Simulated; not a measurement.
# B₂S (triplet): trial inputs and their diagnosis at a displaced geometry (v2)

2 inputs are run for B₂S (triplet) as typed; the log has to tell whether the result can be used and what must change.

The runs use an electronic-structure code, Gaussian basis; the settings change from run to run.

27 further runs of the same task are left out: 13 that didn't finish, 14 set aside as unsound or not needed.

**1. The system**

The geometry is a PBE0/def2-TZVP stationary point (not a proven minimum) with its atoms shifted at random (size 0.100 Å).

3 atoms, charge 0, spin multiplicity 3.

Atoms are counted from 1 here; the program's logs count them from 0.

Bond lengths: B1–B2 1.590 Å, B2–S3 1.628 Å. Angles: B1–B2–S3 171.2°.

Geometry (Å):

```xyz
3

B     0.08438    0.00522    1.59600
B    -0.08050    0.01360    0.01489
S    -0.00388   -0.01883   -1.61089
```

**2. Attempt 1**

in.yaml

```yaml
crystal:
  periodic: [false, false, false]
  atoms:
    - {symbol: B, position_ang: [0.084376, 0.005225, 1.595999]}
    - {symbol: B, position_ang: [-0.080498, 0.013599, 0.014891]}
    - {symbol: S, position_ang: [-0.003878, -0.018825, -1.610890]}
basis:
  gaussian: {orbitals: cc-pVDZ}
magnetization: {spin_polarized: false, initial_magnetization: 2}
correlation: {method: fic_mrcisd_q, electrons: outside_noble_gas}
accuracy: high
```

Command:

```sh
$ dft run in.yaml --threads 1 --pin off --events-out ev --progress --plain --max-ram 2393MiB
```

Output:

```text
Error: this correlation method needs an active space: name one as the reference
```

Wall time 0.1 s (1 thread of AMD EPYC, shared host).

What is wrong: The run was refused. This method needs an active space and has none. Fix: add an active_space block.

**3. Attempt 2**

in.yaml

```yaml
crystal:
  periodic: [false, false, false]
  atoms:
    - {symbol: B, position_ang: [0.084376, 0.005225, 1.595999]}
    - {symbol: B, position_ang: [-0.080498, 0.013599, 0.014891]}
    - {symbol: S, position_ang: [-0.003878, -0.018825, -1.610890]}
basis:
  gaussian: {orbitals: cc-pVDZ}
magnetization: {spin_polarized: false, initial_magnetization: 2}
correlation: {method: fic_mrcisd_q, electrons: all, active_space: {window: {electrons: 4, orbitals: 4}, states: [{multiplicity: 3, irrep: Sigma, weights: [1]}]}}
```

Same command.

Output:

```text
Functional definition: HF
  name "HF"
  cite "Fock, Z. Phys. 61, 126 (1930) doi:10.1007/BF01340294"
  parent pbe
  exchange = exact_x
  correlation = 0
the irreps are read with x along [0.002, 0.012, 1.000], y along [0.986, -0.164, 0.000] and z along [0.164, 0.986, -0.012] of the geometry given
831 factors; integrals over basis functions are off by at most 1.7e-7 eV
mean field evaluation 1: about -12155.1581 eV, gradient 1.5e1 eV
mean field evaluation 2: about -12155.2205 eV, gradient 1.6e1 eV
mean field evaluation 4: about -12157.6501 eV, gradient 3.6e0 eV
mean field evaluation 8: about -12157.9146 eV, gradient 5.9e-1 eV
mean field evaluation 16: about -12157.9197 eV, gradient 1.7e-6 eV
mean field evaluation 32: about -12157.9097 eV, gradient 2.1e-1 eV
mean field evaluation 64: about -12157.9103 eV, gradient 7.0e-2 eV
mean field evaluation 96: about -12157.0430 eV, gradient 4.8e0 eV
mean field evaluation 128: about -12157.9130 eV, gradient 5.5e-2 eV
mean field evaluation 160: about -12157.9103 eV, gradient 1.5e-2 eV
mean field -12157.91965598 eV, -446.7953064232 hartree, gradient 1.7e-6 eV, S^2 2.000000; 10 other end points of the search recorded, 0 dependent functions left out
reference -12157.91965598 eV, -446.7953064232 hartree; 14, 12 occupied and 32, 34 virtual orbitals, 831 factors
Error: the irrep Sigma is not accepted for these orbitals, which take A', A'', or 1 to 2
```

It took 16 s on 1 thread of AMD EPYC, shared host.

What is wrong: The run stopped with an error. The symmetry label isn't in the molecule's group. To mend it, name an irrep that the log lists.

**4. How the runs ended**

```csv
attempt,level,ended,cause,time
1,'fic_mrcisd_q'/cc-pVDZ,refused,this method needs an active space and has none,0.1 s
2,"MRCISD+Q(4,4)/cc-pVDZ",stopped by an error,the symmetry label isn't in the molecule's group,16 s
```

1 refused, 1 stopped by an error.
